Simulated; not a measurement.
According to PBE (plane waves, PAW), CdTe in the zinc blende structure (F-43m) relaxes to a = 6.618 Å. Te has 4 nearest neighbours from 2.87 Å (tetrahedral); Cd has 4 nearest neighbours from 2.87 Å (tetrahedral). Its formation energy from the elements is -0.46 eV/atom, with no fitted shifts.

The Kohn–Sham gap is 0.58 eV (direct). The valence maximum lies at Γ and the conduction minimum at Γ. The screened hybrid HSE06 puts the gap at 1.42 eV. Gap from PBE with spin–orbit coupling: 0.32 eV. The electron mass is 0.053 mₑ (isotropic).

An equation-of-state fit gives a bulk modulus of 351 kbar. The relaxed-ion elastic constants in GPa are C11 = 46.2, C12 = 29.7, C44 = 18.6. The elastic constants imply a Debye temperature near 158 K. Without the LO–TO term the highest mode at Γ lies at 16.1 meV. Bader charges are Te -0.53, Cd +0.53 e.

Measured, for comparison: gap (eV) 1.63 [direct; static lattice; as given in Anna Miglio, Véronique Brousseau-Couture, Emile Godbout et al., npj Computational Materials (2020), arXiv:2011.12765] against 0.58 (0.32 with spin–orbit coupling); HSE06 1.42; a (Å) 6.480 [room temperature; as given in M J Lucero, T M Henderson, G E Scuseria, Journal of Physics Condensed Matter (2012), arXiv:1111.4515] against 6.618; B₀ (GPa) 43.7 [room temperature; as given in arXiv:2303.01780] against 35.1. The calculation is for a static lattice.

Symmetry was held in the PBE relaxation; of distortions, only those at the zone centre were tested. The references are the lowest solids computed at this level, not always the standard phases. Scalar-relativistic: spin–orbit coupling is off unless named, which matters more the heavier the elements.

Potentials: the later of the program's two PAW sets.
